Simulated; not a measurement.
Question: KBr (rock salt, Fm-3m) is relaxed with the unnamed program at the PBE level (PAW). What lattice parameters of the conventional cell result?

Answer: a = 6.706 Å.

Question: Is it a metal or does it have a gap at this level?

Answer: A gap of 4.31 eV, direct.

Measured, for comparison: gap (eV) 7.40 [temperature not stated; as given in arXiv:cond-mat/9809176] against 4.31; a (Å) 6.541 [0 K or low temperature; as given in Klaus Doll, Hermann Stoll, Physical review. B, Condensed matter (1998), arXiv:cond-mat/9801031] against 6.706. The calculation is for a static lattice.

Symmetry was held in the PBE relaxation; phonons on a q-mesh show no instability. Scalar-relativistic: spin–orbit coupling is off unless named, which matters more the heavier the elements.

Potentials: the later of the program's two PAW sets.
